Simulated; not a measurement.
**Computed properties of Fe**

Fe:
```cif
data_Fe
_chemical_formula_sum 'Fe1'
_space_group_name_H-M_alt 'P 1'
_space_group_IT_number 1
_cell_length_a 2.38282
_cell_length_b 2.38282
_cell_length_c 2.38282
_cell_angle_alpha 109.471
_cell_angle_beta 109.471
_cell_angle_gamma 109.471
loop_
_space_group_symop_operation_xyz
  'x, y, z'
loop_
_atom_site_label
_atom_site_type_symbol
_atom_site_fract_x
_atom_site_fract_y
_atom_site_fract_z
_atom_site_occupancy
Fe1 Fe 0.00000 0.00000 0.00000 1
```
The run is spin-polarised; directions of the spins, atom by atom: ↑.

Space group Im-3m (No. 229), bcc (W type); conventional cell a = b = c = 2.751 Å, α = β = γ = 90.00°.

Method: LDA in a plane-wave PAW code. Structure relaxed to zero pressure with the same functional. Other levels are named where they apply.

Cell and energy:

```yaml
volume_per_atom: 10.41 Å³
density: 8.90 g/cm³
```

Electronic structure:

```yaml
electronic_character: metallic (no gap)
Density of states at the Fermi level: 0.97 states/eV per atom (mean over ±0.08 eV)
```

Magnetism:

```yaml
magnetic_order: ferromagnetic
net_moment: 2.01 μB per atom
```

Mechanics:

```yaml
Bulk modulus (Birch–Murnaghan fit): 251 GPa
Pressure derivative B′: 4.2
Elastic constants (relaxed ions, GPa): C11 = 352, C12 = 197, C44 = 153
mechanical_stability: stable (all eigenvalues of C positive)
hill_bulk_and_shear_moduli: 248 and 117 GPa
Young's modulus: 302 GPa
Poisson's ratio: 0.30
debye_temperature_from_the_elastic_constants: 551 K
```

Measured values beside these (the calculation is for a static lattice, so differences also hold thermal and zero-point effects unless the basis says static lattice):

| quantity | measured | LDA | basis and source |
|---|---|---|---|
| a (Å) | 2.853 | 2.751 | static lattice; 0 K; static lattice: zero-point anharmonic expansion removed; as given in Daniel Mejia-Rodriguez, S. B. Trickey, Physical review. B. (2018), arXiv:1807.09216 |
| B₀ (GPa) | 174 | 251 | static lattice; 0 K; corrected for temperature and zero-point phonon effects; as given in H. Levämäki, M. P. J. Punkkinen, K. Kokko et al., Physical Review B (2014), arXiv:1402.3671 |
| C11 (GPa) | 243 | 352 | 0 K or low temperature; 4 K; as given in Xianwei Sha, R. E. Cohen, Physical Review B (2006), arXiv:cond-mat/0612308 |
| C12 (GPa) | 138 | 197 | 0 K or low temperature; 4 K; as given in Xianwei Sha, R. E. Cohen, Physical Review B (2006), arXiv:cond-mat/0612308 |
| C44 (GPa) | 122 | 153 | 0 K or low temperature; 4 K; as given in Xianwei Sha, R. E. Cohen, Physical Review B (2006), arXiv:cond-mat/0612308 |

Symmetry was held in the LDA relaxation. Spin order of the final state: ferromagnetic, chosen from 3 collinear starts compared on coarse meshes (ties went to the first, and starts can fall back to one state), not a proven ground state. Textbook magnetic order: ferromagnetic. As this level gives no gap, shear constants depend on the k-mesh and smearing (Fermi–Dirac, 0.1 eV here).

Potentials: the later of the program's two PAW sets.
